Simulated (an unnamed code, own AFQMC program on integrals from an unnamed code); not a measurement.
# CHB (triplet): AFQMC on the coupled-cluster ladder, cc-pVTZ, part 2 of 2

unnamed code, Gaussian basis, and an in-house AFQMC program on its integrals; all values are calculated; cc-pVTZ, frozen cores.

### 8 CCSD(T) on UHF

The input, in.yaml:

```yaml
crystal:
  periodic: [false, false, false]
  atoms:
    - {symbol: B, position_ang: [0.000000, 0.000000, 0.095674]}
    - {symbol: C, position_ang: [0.000000, 0.000000, -1.368483]}
    - {symbol: H, position_ang: [0.000000, 0.000000, 1.272810]}
basis:
  gaussian: {orbitals: def2-TZVPP}
magnetization: {spin_polarized: true, initial_magnetization: 2}
correlation: {method: ccsd_t, electrons: outside_noble_gas}
```

On the command line:

```
$ dft run in.yaml --threads 1 --pin off --events-out ev --progress --plain --max-ram 16896MiB --backend cuda --devices 0, --max-vram 18GiB
```

The log of the run, shortened:

```text
Functional definition: HF
  name "HF"
  cite "Fock, Z. Phys. 61, 126 (1930) doi:10.1007/BF01340294"
  parent pbe
[...]
463 factors; integrals over basis functions are off by at most 1.2e-3 eV
[...]
mean field -1713.55554956 eV, -62.9720049566 hartree, gradient 3.0e-6 eV, S^2 2.011071; 4 other end points of the search recorded, 0 dependent functions left out
determinant -1713.55554956 eV, -62.9720049566 hartree, with singles and doubles -1719.30796038 eV, -63.1834021553 hartree
determinant -1713.20044136 eV, -62.9589549711 hartree, with singles and doubles -1718.75700851 eV, -63.1631550473 hartree
2 core orbitals not correlated: weight in the atoms' cores, before any rotation towards them, 1.000 or more for the frozen orbitals, at most 0.000 for the correlated occupied ones
reference -1713.55554956 eV, -62.9720049566 hartree; 5, 3 occupied and 69, 71 virtual orbitals, 463 factors
second order -4.88951074 eV of doubles, -0.00000000 eV of singles
cycle   1  -5.64859377 eV  change   -4.2e-1 eV  update   1.9e-2
[...]
cycle   9  -5.66454784 eV  change    6.5e-6 eV  update   5.9e-6
perturbative correction -0.23728247 eV, -0.0087199701 hartree
Total energy: -1719.45737987 eV, -63.1888932202 hartree
```

Wall time 2.7 s (1 × NVIDIA H100 80GB HBM3 with 1 thread of AMD EPYC 7R13 (Zen 3), shared host); peak host memory 1.7 GiB.

From the report: ⟨S²⟩ of the determinant 2.011 (pure triplet: 2.00); correlation -5.9018 eV; T1 0.015; largest double amplitude 0.07.

### 9 wB97M-V (unrestricted)

Changes to in.yaml since step 8:

```diff
@@ -7,4 +7,5 @@
 basis:
-  gaussian: {orbitals: def2-TZVPP}
+  gaussian: {orbitals: cc-pVTZ}
 magnetization: {spin_polarized: true, initial_magnetization: 2}
-correlation: {method: ccsd_t, electrons: outside_noble_gas}
+hamiltonian: {xc: {name: wB97M-V}}
+output: {orbitals: {seedname: orbitals}}
```

On the command line:

```
$ dft run in.yaml --threads 1 --pin off --events-out ev --progress --plain --max-ram 5632MiB --backend cpu
```

The log of the run, shortened:

```text
Functional definition: wB97M-V
  name "wB97M-V"
  cite "Mardirossian & Head-Gordon, J. Chem. Phys. 144, 214110 (2016) doi:10.1063/1.4952647"
  cite "Becke, J. Chem. Phys. 107, 8554 (1997) doi:10.1063/1.475007"
  cite "Vydrov & Van Voorhis, J. Chem. Phys. 133, 244103 (2010) doi:10.1063/1.3521275"
  # Of w^i u^j: cxij and so on, Table III.
[...]
  gx(w, u) = 1 - cx + cx01*u + cx10*w
  gss(w, u) = css00 + css04*u^4 + css10*w + css20*w^2 + css43*w^4*u^3
  gos(w, u) = cos00 + cos10*w + (cos20 + cos21*u)*w^2 + (cos60 + cos61*u)*w^6
[...]
      + integral(e_c_pw_mod_opposite_spin*gos(b97_w_opposite, b97_u_opposite)) + vv10(b, c)
436 factors; their error is unknown
99 factors; integrals over basis functions are off by at most 9.4e-5 eV
[...]
mean field -1723.04813122 eV, -63.3208508982 hartree, gradient 4.7e-5 eV, S^2 2.002724; 1 other end points of the search recorded, 0 dependent functions left out
reference -1723.04816453 eV, -63.3208521226 hartree; 7, 5 occupied and 67, 69 virtual orbitals, 436 factors
Total energy: -1723.04816453 eV, -63.3208521226 hartree
```

It took 4.7 s on 1 thread of AMD EPYC 7R13 (Zen 3), shared host; peak memory 1.7 GiB.

From the report: ⟨S²⟩ of the determinant 2.003 (pure triplet: 2.00).

### 10 B2PLYP (unrestricted)

Changes to in.yaml since step 9:

```diff
@@ -9,3 +9,3 @@
 magnetization: {spin_polarized: true, initial_magnetization: 2}
-hamiltonian: {xc: {name: wB97M-V}}
-output: {orbitals: {seedname: orbitals}}
+hamiltonian: {xc: {name: B2PLYP}}
+correlation: {electrons: outside_noble_gas}
```

Same command.

The log of the run, shortened:

```text
Functional definition: B2PLYP
  name "B2PLYP"
  cite "Grimme, J. Chem. Phys. 124, 034108 (2006) doi:10.1063/1.2148954"
  cite "Becke, Phys. Rev. A 38, 3098 (1988) doi:10.1103/PhysRevA.38.3098"
  cite "Lee, Yang & Parr, Phys. Rev. B 37, 785 (1988) doi:10.1103/PhysRevB.37.785"
[...]
430 factors; integrals over basis functions are off by at most 1.4e-3 eV
[...]
mean field -1720.37493391 eV, -63.2226127092 hartree, gradient 9.0e-6 eV, S^2 2.006021; 2 other end points of the search recorded, 0 dependent functions left out
2 core orbitals not correlated: weight in the atoms' cores, before any rotation towards them, 1.000 or more for the frozen orbitals, at most 0.000 for the correlated occupied ones
reference -1720.37504887 eV, -63.2226169338 hartree; 5, 3 occupied and 67, 69 virtual orbitals, 430 factors
second order -6.16130053 eV of doubles, -0.00000000 eV of singles
Total energy: -1722.03860001 eV, -63.2837513107 hartree
```

Run time: 1.2 s. Hardware: 1 thread of AMD EPYC 7R13 (Zen 3), shared host; peak memory 1.7 GiB.

From the report: ⟨S²⟩ of the determinant 2.006 (pure triplet: 2.00).

### 11 CCSD(T) on UHF

Changes to in.yaml since step 10:

```diff
@@ -7,5 +7,4 @@
 basis:
-  gaussian: {orbitals: cc-pVTZ}
+  gaussian: {orbitals: "def2-QZVPP.json"}
 magnetization: {spin_polarized: true, initial_magnetization: 2}
-hamiltonian: {xc: {name: B2PLYP}}
-correlation: {electrons: outside_noble_gas}
+correlation: {method: ccsd_t, electrons: outside_noble_gas}
```

On the command line:

```
$ dft run in.yaml --threads 1 --pin off --events-out ev --progress --plain --max-ram 16896MiB --backend cuda --devices 0, --max-vram 18GiB
```

The log of the run, shortened:

```text
Functional definition: HF
  name "HF"
  cite "Fock, Z. Phys. 61, 126 (1930) doi:10.1007/BF01340294"
  parent pbe
[...]
868 factors; integrals over basis functions are off by at most 1.2e-3 eV
[...]
mean field -1713.62195120 eV, -62.9744451719 hartree, gradient 3.2e-6 eV, S^2 2.011215; 4 other end points of the search recorded, 0 dependent functions left out
determinant -1713.62195120 eV, -62.9744451719 hartree, with singles and doubles -1719.72927382 eV, -63.1988851385 hartree
determinant -1713.26667895 eV, -62.9613891576 hartree, with singles and doubles -1719.14032246 eV, -63.1772415751 hartree
2 core orbitals not correlated: weight in the atoms' cores, before any rotation towards them, 1.000 or more for the frozen orbitals, at most 0.000 for the correlated occupied ones
reference -1713.62195120 eV, -62.9744451719 hartree; 5, 3 occupied and 137, 139 virtual orbitals, 868 factors
second order -5.23829085 eV of doubles, -0.00000000 eV of singles
cycle   1  -5.90782459 eV  change   -5.7e-1 eV  update   2.2e-2
[...]
cycle   9  -5.93195589 eV  change    4.5e-6 eV  update   6.0e-6
perturbative correction -0.26086186 eV, -0.0095864966 hartree
Total energy: -1719.81476895 eV, -63.2020270265 hartree
```

Run time: 4.9 s. Hardware: 1 × NVIDIA H100 80GB HBM3 with 1 thread of AMD EPYC 7R13 (Zen 3), shared host; peak host memory 1.7 GiB.

From the report: ⟨S²⟩ of the determinant 2.011 (pure triplet: 2.00); correlation -6.1928 eV; T1 0.015; largest double amplitude 0.05.

### 12 Phaseless AFQMC, CISD trial on UHF

It reads the integrals that the CCSD(T) run on this determinant wrote.

On the command line:

```
$ afqmc ham --method phaseless --trial cisd --walkers 1400 --populations 20 --least-time 60 --time-step 0.005 --steps-per-block 50 --equilibration-blocks 28 --max-blocks 4000 --target-error 0.00017 --factor-cut 1e-05 --start spin_pure --seed 320 --release-times 0.24,0.51,0.99,1.62,2.4 --release-step 0.03 --release-every 3 --taylor-order 6
```

The log of the run:

```text
orbitals 72  electrons 5 3  factors 430 of 430
reference energy -62.97030008 Eh
CCSD correlation -0.20868993 Eh in 10 cycles, weight of the determinant in the CISD state 0.9000
energy of the start -63.178756 Eh
 block  time / (1/Eh)  mean weight  energy / Eh
     1     0.250  0.9998  -63.178026
     2     0.500  0.9996  -63.180495
     3     0.750  0.9997  -63.182653
     4     1.000  1.0003  -63.184195
     5     1.250  0.9995  -63.185315
     6     1.500  0.9995  -63.186051
     7     1.750  1.0006  -63.186602
     8     2.000  0.9997  -63.188088
     9     2.250  0.9999  -63.187547
    10     2.500  0.9999  -63.190064
    11     2.750  0.9999  -63.189656
    13     3.250  0.9998  -63.189108
    15     3.750  0.9996  -63.189451
    17     4.250  0.9996  -63.190121
    19     4.750  1.0003  -63.190280
    21     5.250  1.0001  -63.188427
    23     5.750  0.9998  -63.189229
    25     6.250  1.0001  -63.187914
    27     6.750  0.9999  -63.187896
    29     7.250  0.9997  -63.186973
    31     7.750  1.0003  -63.187767
    33     8.250  1.0001  -63.186902
    35     8.750  1.0002  -63.187663
    37     9.250  1.0002  -63.187503
    39     9.750  0.9993  -63.187342
    41    10.250  0.9999  -63.187944
    43    10.750  0.9999  -63.188314
    45    11.250  1.0000  -63.188229
    47    11.750  0.9995  -63.187484
    49    12.250  1.0003  -63.189836
    51    12.750  0.9998  -63.188342
    53    13.250  1.0004  -63.189892
    55    13.750  0.9995  -63.188558
    57    14.250  0.9998  -63.188479
    59    14.750  1.0006  -63.186774
    61    15.250  1.0004  -63.187413
    63    15.750  1.0002  -63.188261
    65    16.250  0.9999  -63.187515
    67    16.750  1.0000  -63.187252
    69    17.250  1.0004  -63.188924
    71    17.750  1.0000  -63.187501
    73    18.250  0.9995  -63.187658
    75    18.750  1.0005  -63.186757
    77    19.250  1.0001  -63.187839
    79    19.750  1.0005  -63.188430
    81    20.250  1.0001  -63.188758
    83    20.750  0.9992  -63.187577
    85    21.250  1.0003  -63.187911
    87    21.750  0.9997  -63.187390
    89    22.250  1.0000  -63.188453
    91    22.750  1.0006  -63.186858
    93    23.250  1.0004  -63.188749
    95    23.750  1.0001  -63.187864
    97    24.250  0.9998  -63.187528
    99    24.750  0.9992  -63.188651
   101    25.250  1.0002  -63.188088
   103    25.750  1.0002  -63.187546
   105    26.250  0.9999  -63.187969
   107    26.750  0.9996  -63.188870
error from the spread of 20 populations
released: time / (1/Eh)  energy / Eh  error  mean overlap
  0.24  -63.188253  0.000127  1.0013
  0.51  -63.188615  0.000107  0.9959
  0.99  -63.189070  0.000108  0.9985
  1.62  -63.189195  0.000125  0.9977
  2.40  -63.188772  0.000469  1.0064
energy -63.188007 +/- 0.000160 Eh
```

Hardware: 1 × NVIDIA H100 80GB HBM3 with 2 threads of AMD EPYC 7R13 (Zen 3), shared host.

Energy -1719.4333 ± 0.0043 eV. Caveats: constraint bias not in the error.

### 13 All levels side by side

On the UHF determinant, counted from CCSDT(Q) (a yardstick, not exact):

```csv
level,energy (eV),from CCSDT(Q) (kJ/mol),statistical error (kJ/mol)
HF,-1713.5092,+575.6,
MP2,-1718.4208,+101.7,
CCSD,-1719.1879,+27.7,
CCSD(T),-1719.4269,+4.7,
CCSDT(Q),-1719.4752,0.0,
"Phaseless AFQMC, CISD trial, step 0.005, 1400 walkers",-1719.4333,+4.1,0.4
```

The functionals' totals stand on their own zeros and serve differences with other points: PBE -1721.050 eV; r2SCAN -1722.568 eV; PBE0 -1721.323 eV; B3LYP -1723.955 eV; wB97M-V -1723.048 eV; B2PLYP -1722.039 eV.

### 14 Results

This closing draws on all 2 parts.

| quantity | value |
| --- | --- |
| CCSD(T) on UHF from CCSDT(Q) | +4.7 kJ/mol |
| Phaseless AFQMC, CISD trial on UHF from CCSDT(Q) | +4.1 ± 0.4 kJ/mol |

On UHF the phaseless walk with the CISD trial lies +4.1 kJ/mol from CCSDT(Q), 10 times its error bar. Error bars are statistical and leave out the constraint, the time step and what remains of the start.
